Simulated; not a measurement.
## Property card for Cr

Cr:
```xyz
1
Lattice="-1.4071 1.4071 1.4071 1.4071 -1.4071 1.4071 1.4071 1.4071 -1.4071" Properties=species:S:1:pos:R:3 pbc="T T T"
Cr     0.0000     0.0000     0.0000
```

Space group Im-3m (No. 229), bcc (W type); conventional cell a = b = c = 2.814 Å, α = β = γ = 90.00°.

Method: PBEsol (plane waves, PAW). Geometry: relaxed at this level of theory. Other levels are named where they apply.

### Cell and energy

```yaml
volume_per_atom: 11.14 Å³
density: 7.75 g/cm³
```

### Electronic structure

```yaml
electronic_character: metallic (no gap)
Density of states at the Fermi level: 0.65 states/eV per atom (mean over ±0.08 eV)
```

### Magnetism

```yaml
magnetic_order: non-magnetic (starting moments vanished)
```

Measured values beside these (the calculation is for a static lattice, so differences also hold thermal and zero-point effects unless the basis says static lattice):

| quantity | measured | PBEsol | basis and source |
|---|---|---|---|
| a (Å) | 2.877 | 2.814 | static lattice; 0 K; corrected for temperature and zero-point phonon effects; as given in H. Levämäki, M. P. J. Punkkinen, K. Kokko et al., Physical Review B (2014), arXiv:1402.3671 |

Symmetry was held in the PBEsol relaxation. The workflow began spin-polarised and lost its moments. Textbook magnetic order: a spin-density-wave antiferromagnet.

Potentials: the later of the program's two PAW sets.
